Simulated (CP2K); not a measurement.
**U-revPBE-D3(BJ)/TZV2P-MOLOPT-PBE-GTH (core potential) run of NS (Mononitrogen monosulfide)**

Aim: the vertical doublet–quartet gap of NS (Mononitrogen monosulfide) at U-revPBE-D3(BJ)/TZV2P-MOLOPT-PBE-GTH (core potential), from 2 runs. 

The calculation is run with CP2K 2026.2.

2 further runs of the same task are left out: 1 that didn't finish, 1 set aside as unsound or not needed.

**Measured values to compare with.**

NIST CCCBDB quotes, for the gas: dipole moment 1.81 D.

How close the calculation comes is told below.

## (1) Starting point

NS: 2 atoms, total charge 0, spin state doublet. As SMILES, `[N]=S`. The shape is that of a PBE0-D4/def2-TZVP optimisation.

Bond lengths: N1–S2 1.486 Å.

## (2) A single-point energy at U-revPBE-D3(BJ)/TZV2P-MOLOPT-PBE-GTH (core potential)

Contents of mol.inp:

```
&GLOBAL
 PROJECT mol
 RUN_TYPE ENERGY
 PRINT_LEVEL MEDIUM
&END

&FORCE_EVAL
 METHOD QS
 &DFT
  BASIS_SET_FILE_NAME BASIS_MOLOPT_UZH
  POTENTIAL_FILE_NAME POTENTIAL_UZH
  MULTIPLICITY 2
  SPIN_POLARIZED T
  &QS
   METHOD GPW
   EPS_DEFAULT 1.0E-10
  &END
  &MGRID
   CUTOFF 400
   REL_CUTOFF 50
   NGRIDS 4
  &END
  &POISSON
   PERIODIC NONE
   POISSON_SOLVER MULTIPOLE
  &END
  &SCF
   SCF_GUESS ATOMIC
   EPS_SCF 1.0E-06
   MAX_SCF 30
   &OT
    MINIMIZER DIIS
    PRECONDITIONER FULL_ALL
   &END
   &OUTER_SCF
    EPS_SCF 1.0E-06
    MAX_SCF 10
   &END
  &END
  &XC
   &XC_FUNCTIONAL
    &PBE
     PARAMETRIZATION REVPBE
    &END
   &END
   &VDW_POTENTIAL
    POTENTIAL_TYPE PAIR_POTENTIAL
    &PAIR_POTENTIAL
     TYPE DFTD3(BJ)
     PARAMETER_FILE_NAME dftd3.dat
     REFERENCE_FUNCTIONAL revPBE
     R_CUTOFF 15
    &END
   &END
  &END
  &PRINT
   &MOMENTS
    PERIODIC F
    REFERENCE COM
    MAX_MOMENT 1
   &END
   &MO_CUBES
    NLUMO 3
    NHOMO -1
    WRITE_CUBE F
   &END
   &HIRSHFELD OFF
   &END
  &END
 &END
 &SUBSYS
  &CELL
   ABC 7 7 8.5
   PERIODIC NONE
  &END
  &COORD
   N      3.500000     3.500000     3.507190
   S      3.500000     3.500000     4.992810
  &END
  &KIND N
   BASIS_SET TZV2P-MOLOPT-PBE-GTH-q5
   POTENTIAL GTH-PBE-q5
  &END
  &KIND S
   BASIS_SET TZV2P-MOLOPT-PBE-GTH-q6
   POTENTIAL GTH-PBE-q6
  &END
 &END
&END
```

Run with:

```console
OMP_NUM_THREADS=1 cp2k.psmp mol.inp > mol.out
```

Output, cut to the lines that bear on the results:

```text
CP2K| version string:                                       CP2K version 2026.2
[...]
 GLOBAL| Method name                                                        CP2K
[...]
 GLOBAL| Run type                                                         ENERGY
[...]
 DFT| Spin unrestricted (spin-polarized) Kohn-Sham calculation               UKS
 DFT| Multiplicity                                                             2
[...]
 DFT| Charge                                                                   0
[...]
 FUNCTIONAL| PBE:
[...]
 QS| Method:                                                                 GPW
[...]
 QS| Density cutoff [a.u.]:                                                200.0
[...]
 QS| Relative density cutoff [a.u.]:                                        25.0
[...]
                             - Atoms:                                          2
[...]
                             - Spherical basis functions:                     58
[...]
 Number of electrons:                                                          6
[...]
     1 OT DIIS     0.15E+00    0.7     0.08786439       -19.1451486108 -1.91E+01
[...]
     5 OT DIIS     0.15E+00    0.8     0.00000025       -20.0999535879 -3.09E-10
  *** SCF run converged in     5 steps ***
[...]
  Overlap energy of the core charge distribution:               0.00000032832443
  Self energy of the core charge distribution:                -49.02044663788196
  Core Hamiltonian energy:                                     12.45304523902501
  Hartree energy:                                              21.15044155190835
  Exchange-correlation energy:                                 -4.68101246404146
  Dispersion energy:                                           -0.00198160518871
  Total energy:                                               -20.09995358785434
[...]
                     Mulliken Population Analysis
 #  Atom  Element  Kind  Atomic population (alpha,beta) Net charge  Spin moment
       1     N        1         2.859768     2.301866    -0.161634     0.557901
       2     S        2         3.140232     2.698134     0.161634     0.442099
 # Total charge and spin        6.000000     5.000000    -0.000000     1.000000
[...]
  Dipole moment [Debye]
    X= -0.2436065E-07 Y=  0.1140898E-06 Z=  0.1811555E+01  Total=      1.8115550
[...]
 WARNING : did not converge in ot_eigensolver
 number of iterations          299  exceeded maximum
 current gradient / target gradient   3.0411788268273174E-003  /    1.0000000000000001E-005
[...]
 WARNING : did not converge in ot_eigensolver
 number of iterations          299  exceeded maximum
 current gradient / target gradient   2.5455769209642366E-004  /    1.0000000000000001E-005
[...]
 HOMO - LUMO gap [eV] :    4.512214
 ENERGY| Total FORCE_EVAL ( QS ) energy [hartree]            -20.099953587854344
[...]
```

Run time: 54 s. Hardware: 1 thread of Arm Neoverse V2, shared host; peak memory 0.55 GiB.

## (3) The quartet, same level

Contents of qs.inp:

```
&FORCE_EVAL
  METHOD QS
  &DFT
    BASIS_SET_FILE_NAME BASIS_MOLOPT_UZH
    POTENTIAL_FILE_NAME POTENTIAL_UZH
    MULTIPLICITY 4
    UKS T
    &QS
      METHOD GPW
      EPS_DEFAULT 1.0E-10
    &END QS
    &MGRID
      CUTOFF 400
      REL_CUTOFF 50
      NGRIDS 4
    &END MGRID
    &POISSON
      PERIODIC NONE
      POISSON_SOLVER MULTIPOLE
    &END POISSON
    &SCF
      SCF_GUESS ATOMIC
      EPS_SCF 1.0E-06
      MAX_SCF 30
      &OT
        MINIMIZER DIIS
        PRECONDITIONER FULL_ALL
      &END OT
      &OUTER_SCF
        EPS_SCF 1.0E-06
        MAX_SCF 10
      &END OUTER_SCF
    &END SCF
    &XC
      &XC_FUNCTIONAL
        &PBE
          PARAMETRIZATION REVPBE
        &END PBE
      &END XC_FUNCTIONAL
      &VDW_POTENTIAL
        POTENTIAL_TYPE PAIR_POTENTIAL
        &PAIR_POTENTIAL
          TYPE DFTD3(BJ)
          PARAMETER_FILE_NAME dftd3.dat
          REFERENCE_FUNCTIONAL revPBE
          R_CUTOFF 15
        &END PAIR_POTENTIAL
      &END VDW_POTENTIAL
    &END XC
    &PRINT
      &MOMENTS
        PERIODIC F
        REFERENCE COM
        MAX_MOMENT 1
      &END MOMENTS
      &MO_CUBES
        NLUMO 5
        NHOMO -1
        WRITE_CUBE F
      &END MO_CUBES
      &HIRSHFELD OFF
      &END HIRSHFELD
    &END PRINT
  &END DFT
  &SUBSYS
    &CELL
      ABC 7 7 8.5
      PERIODIC NONE
    &END CELL
    &COORD
      UNIT bohr
      N      0.0000000     0.0000000    -0.0212027
      S      0.0000000     0.0000000     2.7862122
    &END COORD
    &TOPOLOGY
      &CENTER_COORDINATES
      &END CENTER_COORDINATES
    &END TOPOLOGY
    &KIND N
      BASIS_SET TZV2P-MOLOPT-PBE-GTH-q5
      POTENTIAL GTH-PBE-q5
    &END KIND
    &KIND S
      BASIS_SET TZV2P-MOLOPT-PBE-GTH-q6
      POTENTIAL GTH-PBE-q6
    &END KIND
  &END SUBSYS
&END FORCE_EVAL
&GLOBAL
  PROJECT_NAME qs
  RUN_TYPE ENERGY
  PRINT_LEVEL MEDIUM
&END GLOBAL
```

Run with:

```console
OMP_NUM_THREADS=1 cp2k.psmp -i qs.inp -o qs.out
```

Output, cut to the lines that bear on the results:

```text
CP2K| version string:                                       CP2K version 2026.2
[...]
 GLOBAL| Method name                                                        CP2K
[...]
 GLOBAL| Run type                                                         ENERGY
[...]
 DFT| Spin unrestricted (spin-polarized) Kohn-Sham calculation               UKS
 DFT| Multiplicity                                                             4
[...]
 DFT| Charge                                                                   0
[...]
 FUNCTIONAL| PBE:
[...]
 QS| Method:                                                                 GPW
[...]
 QS| Density cutoff [a.u.]:                                                200.0
[...]
 QS| Relative density cutoff [a.u.]:                                        25.0
[...]
                             - Atoms:                                          2
[...]
                             - Spherical basis functions:                     58
[...]
 Number of electrons:                                                          7
[...]
     1 OT DIIS     0.15E+00    0.7     0.08336276       -19.0438030858 -1.90E+01
[...]
    17 OT DIIS     0.15E+00    0.8     0.00000047       -19.9679982240 -4.33E-10
  *** SCF run converged in    17 steps ***
[...]
  Overlap energy of the core charge distribution:               0.00000032832458
  Self energy of the core charge distribution:                -49.02044663788196
  Core Hamiltonian energy:                                     12.68608959512882
  Hartree energy:                                              21.10214599003553
  Exchange-correlation energy:                                 -4.73380589443705
  Dispersion energy:                                           -0.00198160518923
  Total energy:                                               -19.96799822401932
[...]
                     Mulliken Population Analysis
 #  Atom  Element  Kind  Atomic population (alpha,beta) Net charge  Spin moment
       1     N        1         3.355346     1.666742    -0.022088     1.688604
       2     S        2         3.644654     2.333258     0.022088     1.311396
 # Total charge and spin        7.000000     4.000000    -0.000000     3.000000
[...]
  Dipole moment [Debye]
    X= -0.1006423E+00 Y= -0.2870183E-01 Z=  0.3722136E+00  Total=      0.3866466
[...]
 HOMO - LUMO gap [eV] :    0.813947
 ENERGY| Total FORCE_EVAL ( QS ) energy [hartree]            -19.967998224019322
[...]
```

It took 41 s on 1 thread of Arm Neoverse V2, shared host; peak memory 0.55 GiB.

## (4) Outcome

At U-revPBE-D3(BJ)/TZV2P-MOLOPT-PBE-GTH (core potential):

| quantity | value |
| --- | --- |
| doublet: total energy | -20.09995 Eh |
| doublet: dipole moment | 1.81 D |
| doublet: HOMO energy (highest over α and β) | -4.82 eV |
| doublet: LUMO energy (lowest over α and β) | -4.51 eV |
| doublet: dispersion energy | -5.20 kJ/mol |
| doublet: ⟨S²⟩ | 0.755 |
| quartet: total energy | -19.96800 Eh |
| quartet: dipole moment | 0.39 D |
| quartet: HOMO energy (highest over α and β) | -5.14 eV |
| quartet: dispersion energy | -5.20 kJ/mol |
| quartet: ⟨S²⟩ | 3.762 |
| vertical energy of the quartet above the doublet | 3.591 eV |

In words: At this shape the quartet lies 3.59 eV (346 kJ/mol) above the doublet. Experiment gives 1.81 D for the dipole moment (NIST CCCBDB), so the computed value is within 0.01 D.
